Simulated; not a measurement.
In r²SCAN (plane waves, PAW), Ni in the fcc (Cu type) structure (Fm-3m) relaxes to a = 3.480 Å. Ni has 12 nearest neighbours from 2.46 Å (cuboctahedral).

Electronic character: metallic (no gap). The magnetic state found is ferromagnetic. The net moment is 0.75 μB per atom.

Measured, for comparison: a (Å) 3.508 [static lattice; 0 K; as given in Daniel Mejia-Rodriguez, S. B. Trickey, Physical review. B. (2018), arXiv:1807.09216] against 3.480. The calculation is for a static lattice.

Symmetry was held in the r²SCAN relaxation. Magnetic state: ferromagnetic, chosen from 3 collinear starts compared on coarse meshes (ties went to the first, and starts can fall back to one state), not a proven ground state. Textbook magnetic order: ferromagnetic. Other orbital occupations within this spin state were not tried. For itinerant 3d metals, meta-GGAs of the SCAN family and hybrids are commonly reported to give too large moments.

Potentials: the earlier of the program's two PAW sets. The files were generated under PBE; for other functionals the program regenerates the frozen cores, and for LDA and PBEsol the local potential too.
